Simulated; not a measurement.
# BeSiH (quartet): PBE, BLYP, r2SCAN, B97M-V, PBE0, B3LYP over vertical spin and charge gaps, def2-QZVPP

How well do these functionals follow the top wave-function level for BeSiH (quartet) over vertical spin and charge gaps?

Method: def2-QZVPP, all electrons in the functionals; program: unnamed code, Gaussian basis.

The runs, in order: PBE, BLYP, r2SCAN, B97M-V, PBE0, B3LYP, at charge 0, quartet; charge 0, doublet; charge 0, sextet; charge 1, triplet; charge 1, quintet.

## (1) What is computed

The geometry is a PBE0/def2-TZVP stationary point (not a proven minimum).

3 atoms, charge 0, spin multiplicity 4.

Atoms are counted from 1 here; the program's logs count them from 0.

Bond lengths: Si1–Be2 2.079 Å, Si1–H3 1.489 Å. Angles: Be2–Si1–H3 180.0°.

No dispersion term is added; B97M-V holds VV10 nonlocal correlation. B3LYP takes the VWN-RPA correlation.

The geometry shown and the zero of energy belong to the point charge 0, quartet. The yardstick, UCCSD(T), and other wave-function levels (R restricted, U unrestricted, valence and pair active spaces) come from earlier runs.

## (2) PBE, charge 0, quartet

in.yaml reads:

```yaml
crystal:
  periodic: [false, false, false]
  atoms:
    - {symbol: Si, position_ang: [0.000000, 0.000000, 0.196700]}
    - {symbol: Be, position_ang: [0.000000, 0.000000, -1.882500]}
    - {symbol: H, position_ang: [0.000000, 0.000000, 1.685800]}
basis:
  gaussian: {orbitals: "def2-QZVPP.json"}
magnetization: {spin_polarized: true, initial_magnetization: 3}
hamiltonian: {xc: {name: PBE}}
output: {orbitals: {seedname: orbitals}}
```

On the command line:

```bash
$ dft run in.yaml --threads 1 --pin off --events-out ev --progress --plain --max-ram 2393MiB
```

Output:

```text
Functional definition: PBE
  name "PBE"
  cite "Perdew, Burke & Ernzerhof, Phys. Rev. Lett. 77, 3865 (1996) doi:10.1103/PhysRevLett.77.3865"
  parent pbe
  parameter kappa = 0.804
  parameter beta = 0.06672455060314922
  exchange = pbe_x(kappa = kappa, mu = beta*pi^2/3)
  correlation = pbe_c(beta = beta)
583 factors; their error is unknown
mean field evaluation 1: about -8284.8727 eV, gradient 1.2e1 eV
mean field evaluation 2: about -8279.4725 eV, gradient 2.5e1 eV
mean field evaluation 4: about -8286.5478 eV, gradient 1.7e0 eV
mean field evaluation 8: about -8286.5715 eV, gradient 4.1e-2 eV
mean field -8286.57152794 eV, -304.5258868120 hartree, gradient 3.2e-5 eV, S^2 3.756775; 0 other end points of the search recorded, 0 dependent functions left out
reference -8286.57157198 eV, -304.5258884301 hartree; 11, 8 occupied and 125, 128 virtual orbitals, 583 factors
Total energy: -8286.57157198 eV, -304.5258884301 hartree
```

It took 2.4 s on 1 thread of Arm Neoverse V1, shared host.

From the report: ⟨S²⟩ of the determinant 3.757 (pure quartet: 3.75).

## (3) PBE, charge 0, doublet

in.yaml, as its differences from that of step 2:

```diff
@@ -8,3 +8,3 @@
   gaussian: {orbitals: "def2-QZVPP.json"}
-magnetization: {spin_polarized: true, initial_magnetization: 3}
+magnetization: {spin_polarized: true, initial_magnetization: 1}
 hamiltonian: {xc: {name: PBE}}
```

Same command.

Output, cut to the lines that bear on the results:

```text
Functional definition: PBE
  name "PBE"
  cite "Perdew, Burke & Ernzerhof, Phys. Rev. Lett. 77, 3865 (1996) doi:10.1103/PhysRevLett.77.3865"
  parent pbe
[...]
583 factors; their error is unknown
[...]
mean field -8286.28190341 eV, -304.5152433069 hartree, gradient 2.2e-6 eV, S^2 1.757876; 13 other end points of the search recorded, 0 dependent functions left out
reference -8286.28194392 eV, -304.5152447956 hartree; 10, 9 occupied and 126, 127 virtual orbitals, 583 factors
Total energy: -8286.28194392 eV, -304.5152447956 hartree
```

Wall time 24 s (1 thread of Arm Neoverse V1, shared host).

From the report: ⟨S²⟩ of the determinant 1.758 (pure doublet: 0.75). The determinant is far from a pure spin state, so its energy mixes those of several spin states (harmless only where they are near-degenerate, as at dissociation).

From charge 0, quartet: +0.290 eV.

## (4) PBE, charge 0, sextet

in.yaml, as its differences from that of step 3:

```diff
@@ -8,3 +8,3 @@
   gaussian: {orbitals: "def2-QZVPP.json"}
-magnetization: {spin_polarized: true, initial_magnetization: 1}
+magnetization: {spin_polarized: true, initial_magnetization: 5}
 hamiltonian: {xc: {name: PBE}}
```

Launched as before.

Output, cut to the lines that bear on the results:

```text
Functional definition: PBE
  name "PBE"
  cite "Perdew, Burke & Ernzerhof, Phys. Rev. Lett. 77, 3865 (1996) doi:10.1103/PhysRevLett.77.3865"
  parent pbe
[...]
583 factors; their error is unknown
[...]
mean field -8280.54655219 eV, -304.3044730368 hartree, gradient 3.2e-6 eV, S^2 8.751557; 5 other end points of the search recorded, 0 dependent functions left out
reference -8280.54659512 eV, -304.3044746146 hartree; 12, 7 occupied and 124, 129 virtual orbitals, 583 factors
Total energy: -8280.54659512 eV, -304.3044746146 hartree
```

Run time: 7.5 s. Hardware: 1 thread of Arm Neoverse V1, shared host.

From the report: ⟨S²⟩ of the determinant 8.752 (pure sextet: 8.75).

From charge 0, quartet: +6.025 eV.

## (5) PBE, charge 1, triplet

in.yaml, as its differences from that of step 4:

```diff
@@ -8,3 +8,4 @@
   gaussian: {orbitals: "def2-QZVPP.json"}
-magnetization: {spin_polarized: true, initial_magnetization: 5}
+total_charge: 1
+magnetization: {spin_polarized: true, initial_magnetization: 2}
 hamiltonian: {xc: {name: PBE}}
```

Same command.

Output, cut to the lines that bear on the results:

```text
Functional definition: PBE
  name "PBE"
  cite "Perdew, Burke & Ernzerhof, Phys. Rev. Lett. 77, 3865 (1996) doi:10.1103/PhysRevLett.77.3865"
  parent pbe
[...]
583 factors; their error is unknown
[...]
mean field -8278.58405299 eV, -304.2323525215 hartree, gradient 1.3e-5 eV, S^2 2.009403; 9 other end points of the search recorded, 0 dependent functions left out
reference -8278.58410396 eV, -304.2323543947 hartree; 10, 8 occupied and 126, 128 virtual orbitals, 583 factors
Total energy: -8278.58410396 eV, -304.2323543947 hartree
```

Run time: 9.5 s. Hardware: 1 thread of Arm Neoverse V1, shared host.

From the report: ⟨S²⟩ of the determinant 2.009 (pure triplet: 2.00).

From charge 0, quartet: +7.987 eV.

## (6) PBE, charge 1, quintet

in.yaml, as its differences from that of step 5:

```diff
@@ -9,3 +9,3 @@
 total_charge: 1
-magnetization: {spin_polarized: true, initial_magnetization: 2}
+magnetization: {spin_polarized: true, initial_magnetization: 4}
 hamiltonian: {xc: {name: PBE}}
```

Launched as before.

Output, cut to the lines that bear on the results:

```text
Functional definition: PBE
  name "PBE"
  cite "Perdew, Burke & Ernzerhof, Phys. Rev. Lett. 77, 3865 (1996) doi:10.1103/PhysRevLett.77.3865"
  parent pbe
[...]
583 factors; their error is unknown
[...]
mean field -8275.04538200 eV, -304.1023087614 hartree, gradient 2.0e-5 eV, S^2 6.001036; 0 other end points of the search recorded, 0 dependent functions left out
reference -8275.04543466 eV, -304.1023106967 hartree; 11, 7 occupied and 125, 129 virtual orbitals, 583 factors
Total energy: -8275.04543466 eV, -304.1023106967 hartree
```

Run time: 3.2 s. Hardware: 1 thread of Arm Neoverse V1, shared host.

From the report: ⟨S²⟩ of the determinant 6.001 (pure quintet: 6.00).

From charge 0, quartet: +11.526 eV.

## (7) BLYP, charge 0, quartet

in.yaml, as its differences from that of step 6:

```diff
@@ -8,5 +8,3 @@
   gaussian: {orbitals: "def2-QZVPP.json"}
-total_charge: 1
-magnetization: {spin_polarized: true, initial_magnetization: 4}
-hamiltonian: {xc: {name: PBE}}
-output: {orbitals: {seedname: orbitals}}
+magnetization: {spin_polarized: true, initial_magnetization: 3}
+hamiltonian: {xc: {name: BLYP}}
```

Same command.

Output, cut to the lines that bear on the results:

```text
Functional definition: BLYP
  name "BLYP"
  cite "Becke, Phys. Rev. A 38, 3098 (1988) doi:10.1103/PhysRevA.38.3098"
  cite "Lee, Yang & Parr, Phys. Rev. B 37, 785 (1988) doi:10.1103/PhysRevB.37.785"
[...]
583 factors; their error is unknown
[...]
mean field -8291.22876602 eV, -304.6970371544 hartree, gradient 3.9e-5 eV, S^2 3.754698; 0 other end points of the search recorded, 0 dependent functions left out
reference -8291.22903767 eV, -304.6970471375 hartree; 11, 8 occupied and 125, 128 virtual orbitals, 583 factors
Total energy: -8291.22903767 eV, -304.6970471375 hartree
```

Wall time 2.7 s (1 thread of Arm Neoverse V1, shared host).

From the report: ⟨S²⟩ of the determinant 3.755 (pure quartet: 3.75).

## (8) BLYP, charge 0, doublet

in.yaml, as its differences from that of step 7:

```diff
@@ -8,3 +8,3 @@
   gaussian: {orbitals: "def2-QZVPP.json"}
-magnetization: {spin_polarized: true, initial_magnetization: 3}
+magnetization: {spin_polarized: true, initial_magnetization: 1}
 hamiltonian: {xc: {name: BLYP}}
```

The command is unchanged.

Output, cut to the lines that bear on the results:

```text
Functional definition: BLYP
  name "BLYP"
  cite "Becke, Phys. Rev. A 38, 3098 (1988) doi:10.1103/PhysRevA.38.3098"
  cite "Lee, Yang & Parr, Phys. Rev. B 37, 785 (1988) doi:10.1103/PhysRevB.37.785"
[...]
583 factors; their error is unknown
[...]
mean field -8291.01459709 eV, -304.6891665915 hartree, gradient 1.5e-5 eV, S^2 1.755257; 13 other end points of the search recorded, 0 dependent functions left out
reference -8291.01486322 eV, -304.6891763714 hartree; 10, 9 occupied and 126, 127 virtual orbitals, 583 factors
Total energy: -8291.01486322 eV, -304.6891763714 hartree
```

It took 23 s on 1 thread of Arm Neoverse V1, shared host.

From the report: ⟨S²⟩ of the determinant 1.755 (pure doublet: 0.75). The determinant is far from a pure spin state, so its energy mixes those of several spin states (harmless only where they are near-degenerate, as at dissociation).

From charge 0, quartet: +0.214 eV.

## (9) BLYP, charge 0, sextet

in.yaml, as its differences from that of step 8:

```diff
@@ -8,3 +8,3 @@
   gaussian: {orbitals: "def2-QZVPP.json"}
-magnetization: {spin_polarized: true, initial_magnetization: 1}
+magnetization: {spin_polarized: true, initial_magnetization: 5}
 hamiltonian: {xc: {name: BLYP}}
```

Launched as before.

Output, cut to the lines that bear on the results:

```text
Functional definition: BLYP
  name "BLYP"
  cite "Becke, Phys. Rev. A 38, 3098 (1988) doi:10.1103/PhysRevA.38.3098"
  cite "Lee, Yang & Parr, Phys. Rev. B 37, 785 (1988) doi:10.1103/PhysRevB.37.785"
[...]
583 factors; their error is unknown
[...]
mean field -8285.00729393 eV, -304.4684022724 hartree, gradient 1.1e-5 eV, S^2 8.751469; 5 other end points of the search recorded, 0 dependent functions left out
reference -8285.00757212 eV, -304.4684124954 hartree; 12, 7 occupied and 124, 129 virtual orbitals, 583 factors
Total energy: -8285.00757212 eV, -304.4684124954 hartree
```

It took 8 s on 1 thread of Arm Neoverse V1, shared host.

From the report: ⟨S²⟩ of the determinant 8.751 (pure sextet: 8.75).

From charge 0, quartet: +6.221 eV.

## (10) BLYP, charge 1, triplet

in.yaml, as its differences from that of step 9:

```diff
@@ -8,3 +8,4 @@
   gaussian: {orbitals: "def2-QZVPP.json"}
-magnetization: {spin_polarized: true, initial_magnetization: 5}
+total_charge: 1
+magnetization: {spin_polarized: true, initial_magnetization: 2}
 hamiltonian: {xc: {name: BLYP}}
```

The command is unchanged.

Output, cut to the lines that bear on the results:

```text
Functional definition: BLYP
  name "BLYP"
  cite "Becke, Phys. Rev. A 38, 3098 (1988) doi:10.1103/PhysRevA.38.3098"
  cite "Lee, Yang & Parr, Phys. Rev. B 37, 785 (1988) doi:10.1103/PhysRevB.37.785"
[...]
583 factors; their error is unknown
[...]
mean field -8283.47553847 eV, -304.4121112976 hartree, gradient 2.6e-5 eV, S^2 2.005920; 9 other end points of the search recorded, 0 dependent functions left out
reference -8283.47583079 eV, -304.4121220401 hartree; 10, 8 occupied and 126, 128 virtual orbitals, 583 factors
Total energy: -8283.47583079 eV, -304.4121220401 hartree
```

It took 10 s on 1 thread of Arm Neoverse V1, shared host.

From the report: ⟨S²⟩ of the determinant 2.006 (pure triplet: 2.00).

From charge 0, quartet: +7.753 eV.

## (11) BLYP, charge 1, quintet

in.yaml, as its differences from that of step 10:

```diff
@@ -9,3 +9,3 @@
 total_charge: 1
-magnetization: {spin_polarized: true, initial_magnetization: 2}
+magnetization: {spin_polarized: true, initial_magnetization: 4}
 hamiltonian: {xc: {name: BLYP}}
```

The command is unchanged.

Output, cut to the lines that bear on the results:

```text
Functional definition: BLYP
  name "BLYP"
  cite "Becke, Phys. Rev. A 38, 3098 (1988) doi:10.1103/PhysRevA.38.3098"
  cite "Lee, Yang & Parr, Phys. Rev. B 37, 785 (1988) doi:10.1103/PhysRevB.37.785"
[...]
583 factors; their error is unknown
[...]
mean field -8279.72358987 eV, -304.2742297295 hartree, gradient 2.5e-5 eV, S^2 6.001400; 0 other end points of the search recorded, 0 dependent functions left out
reference -8279.72388792 eV, -304.2742406828 hartree; 11, 7 occupied and 125, 129 virtual orbitals, 583 factors
Total energy: -8279.72388792 eV, -304.2742406828 hartree
```

It took 3 s on 1 thread of Arm Neoverse V1, shared host.

From the report: ⟨S²⟩ of the determinant 6.001 (pure quintet: 6.00).

From charge 0, quartet: +11.505 eV.

## (12) r2SCAN, charge 0, quartet

in.yaml, as its differences from that of step 11:

```diff
@@ -8,4 +8,3 @@
   gaussian: {orbitals: "def2-QZVPP.json"}
-total_charge: 1
-magnetization: {spin_polarized: true, initial_magnetization: 4}
-hamiltonian: {xc: {name: BLYP}}
+magnetization: {spin_polarized: true, initial_magnetization: 3}
+hamiltonian: {xc: {name: r2SCAN}}
```

Launched as before.

Output, cut to the lines that bear on the results:

```text
Functional definition: r2SCAN
  name "r2SCAN"
  cite "Furness, Kaplan, Ning, Perdew & Sun, J. Phys. Chem. Lett. 11, 8208 (2020) doi:10.1021/acs.jpclett.0c02405"
  cite "Furness, Kaplan, Ning, Perdew & Sun, J. Phys. Chem. Lett. 11, 9248 (2020) doi:10.1021/acs.jpclett.0c03077"
  parent r2scan
[...]
583 factors; their error is unknown
[...]
mean field -8290.55989635 eV, -304.6724566474 hartree, gradient 7.3e-5 eV, S^2 3.765238; 0 other end points of the search recorded, 0 dependent functions left out
reference -8290.55991580 eV, -304.6724573622 hartree; 11, 8 occupied and 125, 128 virtual orbitals, 583 factors
Total energy: -8290.55991580 eV, -304.6724573622 hartree
```

It took 5.5 s on 1 thread of Arm Neoverse V1, shared host.

From the report: ⟨S²⟩ of the determinant 3.765 (pure quartet: 3.75).

## (13) r2SCAN, charge 0, doublet

in.yaml, as its differences from that of step 12:

```diff
@@ -8,3 +8,3 @@
   gaussian: {orbitals: "def2-QZVPP.json"}
-magnetization: {spin_polarized: true, initial_magnetization: 3}
+magnetization: {spin_polarized: true, initial_magnetization: 1}
 hamiltonian: {xc: {name: r2SCAN}}
```

The command is unchanged.

Output, cut to the lines that bear on the results:

```text
Functional definition: r2SCAN
  name "r2SCAN"
  cite "Furness, Kaplan, Ning, Perdew & Sun, J. Phys. Chem. Lett. 11, 8208 (2020) doi:10.1021/acs.jpclett.0c02405"
  cite "Furness, Kaplan, Ning, Perdew & Sun, J. Phys. Chem. Lett. 11, 9248 (2020) doi:10.1021/acs.jpclett.0c03077"
  parent r2scan
[...]
583 factors; their error is unknown
[...]
mean field -8290.25778791 eV, -304.6613543670 hartree, gradient 3.9e-5 eV, S^2 1.767454; 9 other end points of the search recorded, 0 dependent functions left out
reference -8290.25780893 eV, -304.6613551396 hartree; 10, 9 occupied and 126, 127 virtual orbitals, 583 factors
Total energy: -8290.25780893 eV, -304.6613551396 hartree
```

Wall time 49 s (1 thread of Arm Neoverse V1, shared host); peak memory 0.28 GiB.

From the report: ⟨S²⟩ of the determinant 1.767 (pure doublet: 0.75). The determinant is far from a pure spin state, so its energy mixes those of several spin states (harmless only where they are near-degenerate, as at dissociation).

From charge 0, quartet: +0.302 eV.

## (14) r2SCAN, charge 0, sextet

in.yaml, as its differences from that of step 13:

```diff
@@ -8,3 +8,3 @@
   gaussian: {orbitals: "def2-QZVPP.json"}
-magnetization: {spin_polarized: true, initial_magnetization: 1}
+magnetization: {spin_polarized: true, initial_magnetization: 5}
 hamiltonian: {xc: {name: r2SCAN}}
```

The command is unchanged.

Output, cut to the lines that bear on the results:

```text
Functional definition: r2SCAN
  name "r2SCAN"
  cite "Furness, Kaplan, Ning, Perdew & Sun, J. Phys. Chem. Lett. 11, 8208 (2020) doi:10.1021/acs.jpclett.0c02405"
  cite "Furness, Kaplan, Ning, Perdew & Sun, J. Phys. Chem. Lett. 11, 9248 (2020) doi:10.1021/acs.jpclett.0c03077"
  parent r2scan
[...]
583 factors; their error is unknown
[...]
mean field -8284.62830440 eV, -304.4544746639 hartree, gradient 3.9e-6 eV, S^2 8.753410; 5 other end points of the search recorded, 0 dependent functions left out
reference -8284.62832312 eV, -304.4544753517 hartree; 12, 7 occupied and 124, 129 virtual orbitals, 583 factors
Total energy: -8284.62832312 eV, -304.4544753517 hartree
```

It took 19 s on 1 thread of Arm Neoverse V1, shared host; peak memory 0.25 GiB.

From the report: ⟨S²⟩ of the determinant 8.753 (pure sextet: 8.75).

From charge 0, quartet: +5.932 eV.

## (15) r2SCAN, charge 1, triplet

in.yaml, as its differences from that of step 14:

```diff
@@ -8,3 +8,4 @@
   gaussian: {orbitals: "def2-QZVPP.json"}
-magnetization: {spin_polarized: true, initial_magnetization: 5}
+total_charge: 1
+magnetization: {spin_polarized: true, initial_magnetization: 2}
 hamiltonian: {xc: {name: r2SCAN}}
```

Same command.

Output, cut to the lines that bear on the results:

```text
Functional definition: r2SCAN
  name "r2SCAN"
  cite "Furness, Kaplan, Ning, Perdew & Sun, J. Phys. Chem. Lett. 11, 8208 (2020) doi:10.1021/acs.jpclett.0c02405"
  cite "Furness, Kaplan, Ning, Perdew & Sun, J. Phys. Chem. Lett. 11, 9248 (2020) doi:10.1021/acs.jpclett.0c03077"
  parent r2scan
[...]
583 factors; their error is unknown
[...]
mean field -8282.46901489 eV, -304.3751222380 hartree, gradient 1.1e-5 eV, S^2 2.022080; 9 other end points of the search recorded, 0 dependent functions left out
reference -8282.46903516 eV, -304.3751229832 hartree; 10, 8 occupied and 126, 128 virtual orbitals, 583 factors
Total energy: -8282.46903516 eV, -304.3751229832 hartree
```

It took 31 s on 1 thread of Arm Neoverse V1, shared host; peak memory 0.25 GiB.

From the report: ⟨S²⟩ of the determinant 2.022 (pure triplet: 2.00).

From charge 0, quartet: +8.091 eV.

## (16) r2SCAN, charge 1, quintet

in.yaml, as its differences from that of step 15:

```diff
@@ -9,3 +9,3 @@
 total_charge: 1
-magnetization: {spin_polarized: true, initial_magnetization: 2}
+magnetization: {spin_polarized: true, initial_magnetization: 4}
 hamiltonian: {xc: {name: r2SCAN}}
```

Launched as before.

Output, cut to the lines that bear on the results:

```text
Functional definition: r2SCAN
  name "r2SCAN"
  cite "Furness, Kaplan, Ning, Perdew & Sun, J. Phys. Chem. Lett. 11, 8208 (2020) doi:10.1021/acs.jpclett.0c02405"
  cite "Furness, Kaplan, Ning, Perdew & Sun, J. Phys. Chem. Lett. 11, 9248 (2020) doi:10.1021/acs.jpclett.0c03077"
  parent r2scan
[...]
583 factors; their error is unknown
[...]
mean field -8279.06323460 eV, -304.2499621211 hartree, gradient 4.8e-5 eV, S^2 6.001871; 0 other end points of the search recorded, 0 dependent functions left out
reference -8279.06325499 eV, -304.2499628701 hartree; 11, 7 occupied and 125, 129 virtual orbitals, 583 factors
Total energy: -8279.06325499 eV, -304.2499628701 hartree
```

It took 6 s on 1 thread of Arm Neoverse V1, shared host.

From the report: ⟨S²⟩ of the determinant 6.002 (pure quintet: 6.00).

From charge 0, quartet: +11.497 eV.

## (17) B97M-V, charge 0, quartet

in.yaml, as its differences from that of step 16:

```diff
@@ -8,4 +8,3 @@
   gaussian: {orbitals: "def2-QZVPP.json"}
-total_charge: 1
-magnetization: {spin_polarized: true, initial_magnetization: 4}
-hamiltonian: {xc: {name: r2SCAN}}
+magnetization: {spin_polarized: true, initial_magnetization: 3}
+hamiltonian: {xc: {name: B97M-V}}
```

Launched as before.

Output, cut to the lines that bear on the results:

```text
Functional definition: B97M-V
  name "B97M-V"
  cite "Mardirossian & Head-Gordon, J. Chem. Phys. 142, 074111 (2015) doi:10.1063/1.4907719"
  cite "Becke, J. Chem. Phys. 107, 8554 (1997) doi:10.1063/1.475007"
  cite "Vydrov & Van Voorhis, J. Chem. Phys. 133, 244103 (2010) doi:10.1063/1.3521275"
  # Of w^i u^j: cxij and so on, Table III.
[...]
  gx(w, u) = cx00 + cx01*u + cx02*u^2 + (cx10 + cx11*u)*w
[...]
  gos(w, u) = cos00 + cos01*u + cos03*u^3 + cos10*w + cos32*w^3*u^2
[...]
      + integral(e_c_pw_mod_opposite_spin*gos(b97_w_opposite, b97_u_opposite)) + vv10(b, c)
583 factors; their error is unknown
[...]
mean field -8289.93393955 eV, -304.6494531593 hartree, gradient 3.9e-5 eV, S^2 3.756457; 0 other end points of the search recorded, 0 dependent functions left out
reference -8289.93400031 eV, -304.6494553924 hartree; 11, 8 occupied and 125, 128 virtual orbitals, 583 factors
Total energy: -8289.93400031 eV, -304.6494553924 hartree
```

It took 10 s on 1 thread of Arm Neoverse V1, shared host; peak memory 0.26 GiB.

From the report: ⟨S²⟩ of the determinant 3.756 (pure quartet: 3.75).

## (18) B97M-V, charge 0, doublet

in.yaml, as its differences from that of step 17:

```diff
@@ -8,3 +8,3 @@
   gaussian: {orbitals: "def2-QZVPP.json"}
-magnetization: {spin_polarized: true, initial_magnetization: 3}
+magnetization: {spin_polarized: true, initial_magnetization: 1}
 hamiltonian: {xc: {name: B97M-V}}
```

Same command.

Output, cut to the lines that bear on the results:

```text
Functional definition: B97M-V
  name "B97M-V"
  cite "Mardirossian & Head-Gordon, J. Chem. Phys. 142, 074111 (2015) doi:10.1063/1.4907719"
  cite "Becke, J. Chem. Phys. 107, 8554 (1997) doi:10.1063/1.475007"
  cite "Vydrov & Van Voorhis, J. Chem. Phys. 133, 244103 (2010) doi:10.1063/1.3521275"
  # Of w^i u^j: cxij and so on, Table III.
[...]
  gx(w, u) = cx00 + cx01*u + cx02*u^2 + (cx10 + cx11*u)*w
[...]
  gos(w, u) = cos00 + cos01*u + cos03*u^3 + cos10*w + cos32*w^3*u^2
[...]
      + integral(e_c_pw_mod_opposite_spin*gos(b97_w_opposite, b97_u_opposite)) + vv10(b, c)
583 factors; their error is unknown
[...]
mean field -8289.53428874 eV, -304.6347662631 hartree, gradient 2.2e-5 eV, S^2 1.760452; 13 other end points of the search recorded, 0 dependent functions left out
reference -8289.53434610 eV, -304.6347683712 hartree; 10, 9 occupied and 126, 127 virtual orbitals, 583 factors
Total energy: -8289.53434610 eV, -304.6347683712 hartree
```

It took 66 s on 1 thread of Arm Neoverse V1, shared host; peak memory 0.31 GiB.

From the report: ⟨S²⟩ of the determinant 1.760 (pure doublet: 0.75). The determinant is far from a pure spin state, so its energy mixes those of several spin states (harmless only where they are near-degenerate, as at dissociation).

From charge 0, quartet: +0.400 eV.

(Part 1 of 2 ends here.)
